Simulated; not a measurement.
# NH₄ (doublet): the correlation ladder at distance N1–H4 along a hydrogen transfer = 1.126 Å, 6-31G

How much of the correlation energy of NH₄ (doublet) does each wave-function method recover here?

The runs use an electronic-structure code, Gaussian basis; 6-31G, core rule «outside noble gas», up to 1 orbitals frozen.

The runs, in order: UHF; CCSD(T) on ROHF; CCSD(T) on UHF; BCCD(T) on ROHF; CISD; CCSDT(Q) on ROHF; CCSDT(Q) on UHF; CISDTQ; CCSDTQ on ROHF; CCSDTQ on UHF; CASSCF and MRCISD+Q, 3 electrons in 3 orbitals; CASSCF and NEVPT2, 3 electrons in 3 orbitals; CASSCF and MRCISD+Q, 9 electrons in 8 orbitals; CASSCF and MRCISD+Q(relaxed), 9 electrons in 8 orbitals; CASSCF and NEVPT2, 9 electrons in 8 orbitals; Full CI.

24 further runs of the same task are left out: 1 that didn't finish, 23 set aside as unsound or not needed.

## (1) The system

The geometry derives from fragments relaxed apart (PBE0/def2-TZVP) and kept rigid, so it is no stationary point. A hydrogen atom is moved between rigid fragments.

5 atoms, charge 0, spin multiplicity 2.

Atoms are counted from 1 here; the program's logs count them from 0.

Bond lengths: N1–H2 1.012 Å, N1–H3 1.012 Å, N1–H4 1.126 Å. Angles: H2–N1–H3 107.1°, H2–N1–H4 107.1°, H3–N1–H4 107.1°.

In the tables R marks a restricted open-shell determinant and U an unrestricted one; 'pair' is the active space of 3 electrons in 3 orbitals; 'valence' is the active space of 9 electrons in 8 orbitals; energies count from the table's Hartree-Fock row.

## (2) UHF

in.yaml reads:

```yaml
crystal:
  periodic: [false, false, false]
  atoms:
    - {symbol: N, position_ang: [-0.142735, -0.031601, -0.049186]}
    - {symbol: H, position_ang: [-0.440015, 0.936233, -0.049186]}
    - {symbol: H, position_ang: [-0.440014, -0.433900, 0.831073]}
    - {symbol: H, position_ang: [0.983265, -0.031600, -0.049187]}
    - {symbol: H, position_ang: [1.880265, -0.031600, -0.049187]}
basis:
  gaussian: {orbitals: 6-31G}
magnetization: {spin_polarized: true, initial_magnetization: 1}
hamiltonian: {xc: hf}
output: {orbitals: {seedname: orbitals}}
```

Started as:

```console
$ dft run in.yaml --threads 1 --pin off --events-out ev --progress --plain --max-ram 2393MiB
```

Log:

```text
Functional definition: HF
  name "HF"
  cite "Fock, Z. Phys. 61, 126 (1930) doi:10.1007/BF01340294"
  parent pbe
  exchange = exact_x
  correlation = 0
260 factors; integrals over basis functions are off by at most 5.9e-4 eV
mean field evaluation 1: about -1539.1333 eV, gradient 1.7e1 eV
mean field evaluation 2: about -1539.1322 eV, gradient 1.7e1 eV
mean field evaluation 4: about -1540.5759 eV, gradient 1.9e0 eV
mean field evaluation 8: about -1540.6198 eV, gradient 3.8e-2 eV
mean field -1540.61958148 eV, -56.6167253498 hartree, gradient 1.9e-5 eV, S^2 0.776078; 0 other end points of the search recorded, 0 dependent functions left out
reference -1540.61958148 eV, -56.6167253498 hartree; 6, 5 occupied and 11, 12 virtual orbitals, 260 factors
Total energy: -1540.61958148 eV, -56.6167253498 hartree
```

Run time: 0.66 s. Hardware: 1 thread of Arm Neoverse V1, shared host.

From the report: ⟨S²⟩ of the determinant 0.776 (pure doublet: 0.75).

## (3) CCSD(T) on ROHF

Changes to in.yaml since step 2:

```diff
@@ -10,4 +10,3 @@
   gaussian: {orbitals: 6-31G}
-magnetization: {spin_polarized: true, initial_magnetization: 1}
-hamiltonian: {xc: hf}
-output: {orbitals: {seedname: orbitals}}
+magnetization: {spin_polarized: false, initial_magnetization: 1}
+correlation: {method: ccsd_t, electrons: outside_noble_gas}
```

Launched as before.

Log:

```text
Functional definition: HF
  name "HF"
  cite "Fock, Z. Phys. 61, 126 (1930) doi:10.1007/BF01340294"
  parent pbe
  exchange = exact_x
  correlation = 0
260 factors; integrals over basis functions are off by at most 5.9e-4 eV
mean field evaluation 1: about -1539.1035 eV, gradient 2.2e1 eV
mean field evaluation 2: about -1539.1023 eV, gradient 2.2e1 eV
mean field evaluation 4: about -1540.3315 eV, gradient 2.3e0 eV
mean field evaluation 8: about -1540.3781 eV, gradient 9.6e-2 eV
mean field evaluation 16: about -1540.3590 eV, gradient 6.6e-1 eV
mean field evaluation 32: about -1537.6141 eV, gradient 1.1e1 eV
mean field -1540.37821427 eV, -56.6078552686 hartree, gradient 3.2e-6 eV, S^2 0.750000; 1 other end points of the search recorded, 0 dependent functions left out
1 core orbitals not correlated: weight in the atoms' cores, before any rotation towards them, 1.000 or more for the frozen orbitals, at most 0.000 for the correlated occupied ones
reference -1540.37821427 eV, -56.6078552686 hartree; 5, 4 occupied and 11, 12 virtual orbitals, 260 factors
second order -3.41553980 eV of doubles, -0.12021601 eV of singles
cycle   1  -3.74934669 eV  change   -2.1e-1 eV  update   4.5e-2
cycle   2  -3.90756781 eV  change   -1.6e-1 eV  update   1.9e-2
cycle   3  -3.93516983 eV  change   -2.8e-2 eV  update   9.7e-3
cycle   4  -3.93847825 eV  change   -3.3e-3 eV  update   6.0e-3
cycle   5  -3.93943843 eV  change   -9.6e-4 eV  update   3.0e-3
cycle   6  -3.93896652 eV  change    4.7e-4 eV  update   1.3e-3
cycle   7  -3.93928219 eV  change   -3.2e-4 eV  update   5.4e-4
cycle   8  -3.93927191 eV  change    1.0e-5 eV  update   1.2e-4
cycle   9  -3.93929042 eV  change   -1.9e-5 eV  update   3.6e-5
cycle  10  -3.93929787 eV  change   -7.4e-6 eV  update   1.3e-5
cycle  11  -3.93929391 eV  change    4.0e-6 eV  update   6.3e-6
perturbative correction -0.05524203 eV, -0.0020301070 hartree
Total energy: -1544.37275021 eV, -56.7546517568 hartree
```

It took 0.36 s on 1 thread of Arm Neoverse V1, shared host.

From the report: correlation -3.9945 eV; T1 0.024; largest double amplitude 0.05.

## (4) CCSD(T) on UHF

Changes to in.yaml since step 3:

```diff
@@ -10,3 +10,3 @@
   gaussian: {orbitals: 6-31G}
-magnetization: {spin_polarized: false, initial_magnetization: 1}
+magnetization: {spin_polarized: true, initial_magnetization: 1}
 correlation: {method: ccsd_t, electrons: outside_noble_gas}
```

The command is unchanged.

Log:

```text
Functional definition: HF
  name "HF"
  cite "Fock, Z. Phys. 61, 126 (1930) doi:10.1007/BF01340294"
  parent pbe
  exchange = exact_x
  correlation = 0
260 factors; integrals over basis functions are off by at most 5.9e-4 eV
mean field evaluation 1: about -1539.1333 eV, gradient 1.7e1 eV
mean field evaluation 2: about -1539.1322 eV, gradient 1.7e1 eV
mean field evaluation 4: about -1540.5759 eV, gradient 1.9e0 eV
mean field evaluation 8: about -1540.6198 eV, gradient 3.8e-2 eV
mean field evaluation 16: about -1540.5765 eV, gradient 1.9e0 eV
mean field evaluation 32: about -1540.6196 eV, gradient 2.7e-6 eV
mean field evaluation 64: about -1537.8440 eV, gradient 2.4e-4 eV
mean field -1540.61958148 eV, -56.6167253498 hartree, gradient 2.7e-6 eV, S^2 0.776078; 2 other end points of the search recorded, 0 dependent functions left out
determinant -1540.61958148 eV, -56.6167253498 hartree, with singles and doubles -1544.32307655 eV, -56.7528262834 hartree
determinant -1537.84395043 eV, -56.5147227904 hartree, with singles and doubles -1541.34719599 eV, -56.6434646901 hartree
1 core orbitals not correlated: weight in the atoms' cores, before any rotation towards them, 1.000 or more for the frozen orbitals, at most 0.000 for the correlated occupied ones
reference -1540.61958148 eV, -56.6167253498 hartree; 5, 4 occupied and 11, 12 virtual orbitals, 260 factors
second order -3.24605776 eV of doubles, -0.00000000 eV of singles
cycle   1  -3.70364885 eV  change   -1.5e-4 eV  update   1.0e-3
cycle   2  -3.70388996 eV  change   -2.4e-4 eV  update   8.2e-4
cycle   3  -3.70367711 eV  change    2.1e-4 eV  update   2.2e-4
cycle   4  -3.70376212 eV  change   -8.5e-5 eV  update   1.0e-4
cycle   5  -3.70392348 eV  change   -1.6e-4 eV  update   2.6e-5
cycle   6  -3.70393638 eV  change   -1.3e-5 eV  update   7.6e-6
cycle   7  -3.70393105 eV  change    5.3e-6 eV  update   4.0e-6
perturbative correction -0.04971127 eV, -0.0018268553 hartree
Total energy: -1544.37322379 eV, -56.7546691606 hartree
```

It took 0.36 s on 1 thread of Arm Neoverse V1, shared host.

From the report: ⟨S²⟩ of the determinant 0.776 (pure doublet: 0.75); correlation -3.7536 eV; T1 0.013; largest double amplitude 0.05.

## (5) BCCD(T) on ROHF

Changes to in.yaml since step 4:

```diff
@@ -10,3 +10,3 @@
   gaussian: {orbitals: 6-31G}
-magnetization: {spin_polarized: true, initial_magnetization: 1}
-correlation: {method: ccsd_t, electrons: outside_noble_gas}
+magnetization: {spin_polarized: false, initial_magnetization: 1}
+correlation: {method: bccd_t, electrons: outside_noble_gas}
```

Same command.

Log:

```text
Functional definition: HF
  name "HF"
  cite "Fock, Z. Phys. 61, 126 (1930) doi:10.1007/BF01340294"
  parent pbe
  exchange = exact_x
  correlation = 0
260 factors; integrals over basis functions are off by at most 5.9e-4 eV
mean field evaluation 1: about -1539.1035 eV, gradient 2.2e1 eV
mean field evaluation 2: about -1539.1023 eV, gradient 2.2e1 eV
mean field evaluation 4: about -1540.3315 eV, gradient 2.3e0 eV
mean field evaluation 8: about -1540.3781 eV, gradient 9.6e-2 eV
mean field evaluation 16: about -1540.3590 eV, gradient 6.6e-1 eV
mean field evaluation 32: about -1537.6141 eV, gradient 1.1e1 eV
mean field -1540.37821427 eV, -56.6078552686 hartree, gradient 3.2e-6 eV, S^2 0.750000; 1 other end points of the search recorded, 0 dependent functions left out
1 core orbitals not correlated: weight in the atoms' cores, before any rotation towards them, 1.000 or more for the frozen orbitals, at most 0.000 for the correlated occupied ones
reference -1540.37821427 eV, -56.6078552686 hartree; 5, 4 occupied and 11, 12 virtual orbitals, 260 factors
second order -3.41553980 eV of doubles, -0.12021601 eV of singles
cycle   1  -3.76865587 eV  change   -2.3e-1 eV  update   4.6e-2
cycle   2  -3.91532176 eV  change   -1.5e-1 eV  update   2.0e-2
cycle   3  -3.93941231 eV  change   -2.4e-2 eV  update   9.9e-3
cycle   4  -3.94216166 eV  change   -2.7e-3 eV  update   6.4e-3
cycle   5  -3.94031892 eV  change    1.8e-3 eV  update   3.2e-3
cycle   6  -3.93968250 eV  change    6.4e-4 eV  update   1.4e-3
cycle   7  -3.93945420 eV  change    2.3e-4 eV  update   5.7e-4
cycle   8  -3.93955440 eV  change   -1.0e-4 eV  update   2.3e-4
cycle   9  -3.93953254 eV  change    2.2e-5 eV  update   6.7e-5
cycle  10  -3.93956422 eV  change   -3.2e-5 eV  update   1.9e-5
cycle  11  -3.93956859 eV  change   -4.4e-6 eV  update   7.1e-6
perturbative correction -0.05515532 eV, -0.0020269207 hartree
Total energy: -1544.37293818 eV, -56.7546586645 hartree
```

Run time: 0.45 s. Hardware: 1 thread of Arm Neoverse V1, shared host.

From the report: correlation -3.9947 eV; largest double amplitude 0.05.

## (6) CISD

Changes to in.yaml since step 5:

```diff
@@ -11,2 +11,2 @@
 magnetization: {spin_polarized: false, initial_magnetization: 1}
-correlation: {method: bccd_t, electrons: outside_noble_gas}
+correlation: {active_space: {ras: {orbitals: [4, 1, 11], electrons: 9, max_holes: 2, max_particles: 2}, fixed_orbitals: true}}
```

Launched as before.

Log:

```text
Functional definition: HF
  name "HF"
  cite "Fock, Z. Phys. 61, 126 (1930) doi:10.1007/BF01340294"
  parent pbe
  exchange = exact_x
  correlation = 0
260 factors; integrals over basis functions are off by at most 5.9e-4 eV
mean field evaluation 1: about -1539.1035 eV, gradient 2.2e1 eV
mean field evaluation 2: about -1539.1023 eV, gradient 2.2e1 eV
mean field evaluation 4: about -1540.3315 eV, gradient 2.3e0 eV
mean field evaluation 8: about -1540.3781 eV, gradient 9.6e-2 eV
mean field evaluation 16: about -1540.1935 eV, gradient 3.8e0 eV
mean field -1540.37821427 eV, -56.6078552686 hartree, gradient 3.2e-6 eV, S^2 0.750000; 1 other end points of the search recorded, 0 dependent functions left out
reference -1540.37821427 eV, -56.6078552686 hartree; 6, 5 occupied and 11, 12 virtual orbitals, 260 factors
state -1544.13322251 eV, -56.7458492763 hartree
Total energy: -1544.13322251 eV, -56.7458492763 hartree
```

It took 0.36 s on 1 thread of Arm Neoverse V1, shared host.

From the report: 2,773 determinants.

## (7) CCSDT(Q) on ROHF

Changes to in.yaml since step 6:

```diff
@@ -11,2 +11,2 @@
 magnetization: {spin_polarized: false, initial_magnetization: 1}
-correlation: {active_space: {ras: {orbitals: [4, 1, 11], electrons: 9, max_holes: 2, max_particles: 2}, fixed_orbitals: true}}
+correlation: {method: ccsdt_q, electrons: outside_noble_gas}
```

Same command.

Log:

```text
Functional definition: HF
  name "HF"
  cite "Fock, Z. Phys. 61, 126 (1930) doi:10.1007/BF01340294"
  parent pbe
  exchange = exact_x
  correlation = 0
394 factors; integrals over basis functions are off by at most 4.9e-8 eV
mean field evaluation 1: about -1539.1035 eV, gradient 2.2e1 eV
mean field evaluation 2: about -1539.1023 eV, gradient 2.2e1 eV
mean field evaluation 4: about -1540.3315 eV, gradient 2.3e0 eV
mean field evaluation 8: about -1540.3781 eV, gradient 9.6e-2 eV
mean field evaluation 16: about -1540.3590 eV, gradient 6.6e-1 eV
mean field evaluation 32: about -1537.6141 eV, gradient 1.1e1 eV
mean field -1540.37822455 eV, -56.6078556463 hartree, gradient 3.2e-6 eV, S^2 0.750000; 1 other end points of the search recorded, 0 dependent functions left out
1 core orbitals not correlated: weight in the atoms' cores, before any rotation towards them, 1.000 or more for the frozen orbitals, at most 0.000 for the correlated occupied ones
reference -1540.37822455 eV, -56.6078556463 hartree; 5, 4 occupied and 11, 12 virtual orbitals, 394 factors
second order -3.41558601 eV of doubles, -0.12021556 eV of singles
cycle   1  -3.74936387 eV  change   -2.1e-1 eV  update   4.9e-2
cycle   2  -3.94868828 eV  change   -2.0e-1 eV  update   2.2e-2
cycle   3  -3.99734565 eV  change   -4.9e-2 eV  update   1.2e-2
cycle   4  -3.99677925 eV  change    5.7e-4 eV  update   6.9e-3
cycle   5  -3.99964356 eV  change   -2.9e-3 eV  update   4.2e-3
cycle   6  -4.00081562 eV  change   -1.2e-3 eV  update   2.1e-3
cycle   7  -4.00098189 eV  change   -1.7e-4 eV  update   8.5e-4
cycle   8  -4.00105682 eV  change   -7.5e-5 eV  update   3.1e-4
cycle   9  -4.00098990 eV  change    6.7e-5 eV  update   1.1e-4
cycle  10  -4.00099187 eV  change   -2.0e-6 eV  update   3.7e-5
cycle  11  -4.00101157 eV  change   -2.0e-5 eV  update   1.5e-5
cycle  12  -4.00101331 eV  change   -1.7e-6 eV  update   6.7e-6
cycle  13  -4.00101012 eV  change    3.2e-6 eV  update   3.2e-6
cycle  14  -4.00100673 eV  change    3.4e-6 eV  update   1.6e-6
cycle  15  -4.00100638 eV  change    3.5e-7 eV  update   6.8e-7
perturbative correction -0.00915687 eV, -0.0003365086 hartree
Total energy: -1544.38838779 eV, -56.7552264274 hartree
```

Run time: 2.6 s. Hardware: 1 thread of Arm Neoverse V1, shared host.

From the report: correlation -4.0102 eV; T1 0.025; largest double amplitude 0.05.

## (8) CCSDT(Q) on UHF

Changes to in.yaml since step 7:

```diff
@@ -10,3 +10,3 @@
   gaussian: {orbitals: 6-31G}
-magnetization: {spin_polarized: false, initial_magnetization: 1}
+magnetization: {spin_polarized: true, initial_magnetization: 1}
 correlation: {method: ccsdt_q, electrons: outside_noble_gas}
```

Same command.

Log:

```text
Functional definition: HF
  name "HF"
  cite "Fock, Z. Phys. 61, 126 (1930) doi:10.1007/BF01340294"
  parent pbe
  exchange = exact_x
  correlation = 0
394 factors; integrals over basis functions are off by at most 4.9e-8 eV
mean field evaluation 1: about -1539.1333 eV, gradient 1.7e1 eV
mean field evaluation 2: about -1539.1323 eV, gradient 1.7e1 eV
mean field evaluation 4: about -1540.5759 eV, gradient 1.9e0 eV
mean field evaluation 8: about -1540.6199 eV, gradient 3.8e-2 eV
mean field evaluation 16: about -1540.5765 eV, gradient 1.9e0 eV
mean field evaluation 32: about -1540.6196 eV, gradient 2.7e-6 eV
mean field evaluation 64: about -1537.8440 eV, gradient 2.4e-4 eV
mean field -1540.61959004 eV, -56.6167256644 hartree, gradient 2.7e-6 eV, S^2 0.776078; 2 other end points of the search recorded, 0 dependent functions left out
determinant -1540.61959004 eV, -56.6167256644 hartree, with singles and doubles -1544.32309148 eV, -56.7528268321 hartree
determinant -1537.84396622 eV, -56.5147233705 hartree, with singles and doubles -1541.34722142 eV, -56.6434656245 hartree
1 core orbitals not correlated: weight in the atoms' cores, before any rotation towards them, 1.000 or more for the frozen orbitals, at most 0.000 for the correlated occupied ones
reference -1540.61959004 eV, -56.6167256644 hartree; 5, 4 occupied and 11, 12 virtual orbitals, 394 factors
second order -3.24610360 eV of doubles, -0.00000000 eV of singles
cycle   1  -3.49887414 eV  change   -2.5e-1 eV  update   5.0e-2
cycle   2  -3.71223607 eV  change   -2.1e-1 eV  update   2.1e-2
cycle   3  -3.75904333 eV  change   -4.7e-2 eV  update   9.3e-3
cycle   4  -3.75791393 eV  change    1.1e-3 eV  update   4.0e-3
cycle   5  -3.75870343 eV  change   -7.9e-4 eV  update   2.4e-3
cycle   6  -3.75974398 eV  change   -1.0e-3 eV  update   1.6e-3
cycle   7  -3.76014608 eV  change   -4.0e-4 eV  update   7.8e-4
cycle   8  -3.76021890 eV  change   -7.3e-5 eV  update   2.7e-4
cycle   9  -3.76017367 eV  change    4.5e-5 eV  update   1.2e-4
cycle  10  -3.76016147 eV  change    1.2e-5 eV  update   5.6e-5
cycle  11  -3.76017309 eV  change   -1.2e-5 eV  update   2.5e-5
cycle  12  -3.76017189 eV  change    1.2e-6 eV  update   1.2e-5
cycle  13  -3.76016610 eV  change    5.8e-6 eV  update   5.6e-6
cycle  14  -3.76016374 eV  change    2.4e-6 eV  update   2.3e-6
cycle  15  -3.76016286 eV  change    8.8e-7 eV  update   9.4e-7
cycle  16  -3.76016248 eV  change    3.9e-7 eV  update   3.8e-7
perturbative correction -0.00856818 eV, -0.0003148748 hartree
Total energy: -1544.38832069 eV, -56.7552239615 hartree
```

It took 2.4 s on 1 thread of Arm Neoverse V1, shared host.

From the report: ⟨S²⟩ of the determinant 0.776 (pure doublet: 0.75); correlation -3.7687 eV; T1 0.014; largest double amplitude 0.05.

## (9) CISDTQ

Changes to in.yaml since step 8:

```diff
@@ -10,3 +10,3 @@
   gaussian: {orbitals: 6-31G}
-magnetization: {spin_polarized: true, initial_magnetization: 1}
-correlation: {method: ccsdt_q, electrons: outside_noble_gas}
+magnetization: {spin_polarized: false, initial_magnetization: 1}
+correlation: {active_space: {ras: {orbitals: [4, 1, 11], electrons: 9, max_holes: 4, max_particles: 4}, fixed_orbitals: true}}
```

Same command.

Log:

```text
Functional definition: HF
  name "HF"
  cite "Fock, Z. Phys. 61, 126 (1930) doi:10.1007/BF01340294"
  parent pbe
  exchange = exact_x
  correlation = 0
260 factors; integrals over basis functions are off by at most 5.9e-4 eV
mean field evaluation 1: about -1539.1035 eV, gradient 2.2e1 eV
mean field evaluation 2: about -1539.1023 eV, gradient 2.2e1 eV
mean field evaluation 4: about -1540.3315 eV, gradient 2.3e0 eV
mean field evaluation 8: about -1540.3781 eV, gradient 9.6e-2 eV
mean field evaluation 16: about -1540.1935 eV, gradient 3.8e0 eV
mean field -1540.37821427 eV, -56.6078552686 hartree, gradient 3.2e-6 eV, S^2 0.750000; 1 other end points of the search recorded, 0 dependent functions left out
reference -1540.37821427 eV, -56.6078552686 hartree; 6, 5 occupied and 11, 12 virtual orbitals, 260 factors
state -1544.38047937 eV, -56.7549357982 hartree
Total energy: -1544.38047937 eV, -56.7549357982 hartree
```

It took 2.7 s on 1 thread of Arm Neoverse V1, shared host.

From the report: 261,623 determinants.

## (10) CCSDTQ on ROHF

Changes to in.yaml since step 9:

```diff
@@ -11,2 +11,2 @@
 magnetization: {spin_polarized: false, initial_magnetization: 1}
-correlation: {active_space: {ras: {orbitals: [4, 1, 11], electrons: 9, max_holes: 4, max_particles: 4}, fixed_orbitals: true}}
+correlation: {method: ccsdtq, electrons: outside_noble_gas}
```

Same command.

Log:

```text
Functional definition: HF
  name "HF"
  cite "Fock, Z. Phys. 61, 126 (1930) doi:10.1007/BF01340294"
  parent pbe
  exchange = exact_x
  correlation = 0
394 factors; integrals over basis functions are off by at most 4.9e-8 eV
mean field evaluation 1: about -1539.1035 eV, gradient 2.2e1 eV
mean field evaluation 2: about -1539.1023 eV, gradient 2.2e1 eV
mean field evaluation 4: about -1540.3315 eV, gradient 2.3e0 eV
mean field evaluation 8: about -1540.3781 eV, gradient 9.6e-2 eV
mean field evaluation 16: about -1540.3590 eV, gradient 6.6e-1 eV
mean field evaluation 32: about -1537.6141 eV, gradient 1.1e1 eV
mean field -1540.37822455 eV, -56.6078556463 hartree, gradient 3.2e-6 eV, S^2 0.750000; 1 other end points of the search recorded, 0 dependent functions left out
1 core orbitals not correlated: weight in the atoms' cores, before any rotation towards them, 1.000 or more for the frozen orbitals, at most 0.000 for the correlated occupied ones
reference -1540.37822455 eV, -56.6078556463 hartree; 5, 4 occupied and 11, 12 virtual orbitals, 394 factors
second order -3.41558601 eV of doubles, -0.12021556 eV of singles
cycle   1  -3.74936387 eV  change   -2.1e-1 eV  update   4.9e-2
cycle   2  -3.96129182 eV  change   -2.1e-1 eV  update   2.2e-2
cycle   3  -4.00544953 eV  change   -4.4e-2 eV  update   1.2e-2
cycle   4  -4.00473224 eV  change    7.2e-4 eV  update   7.0e-3
cycle   5  -4.00883056 eV  change   -4.1e-3 eV  update   4.4e-3
cycle   6  -4.00958442 eV  change   -7.5e-4 eV  update   2.3e-3
cycle   7  -4.00926216 eV  change    3.2e-4 eV  update   9.1e-4
cycle   8  -4.00955537 eV  change   -2.9e-4 eV  update   4.0e-4
cycle   9  -4.00959710 eV  change   -4.2e-5 eV  update   1.4e-4
cycle  10  -4.00955395 eV  change    4.3e-5 eV  update   5.0e-5
cycle  11  -4.00957532 eV  change   -2.1e-5 eV  update   2.2e-5
cycle  12  -4.00957615 eV  change   -8.2e-7 eV  update   8.4e-6
cycle  13  -4.00957934 eV  change   -3.2e-6 eV  update   4.1e-6
cycle  14  -4.00957611 eV  change    3.2e-6 eV  update   2.2e-6
cycle  15  -4.00957577 eV  change    3.3e-7 eV  update   1.1e-6
Total energy: -1544.38780032 eV, -56.7552048382 hartree
```

Wall time 23 s (1 thread of Arm Neoverse V1, shared host); peak memory 0.27 GiB.

From the report: correlation -4.0096 eV; T1 0.025; largest double amplitude 0.05.

[end of part 1 of 2]
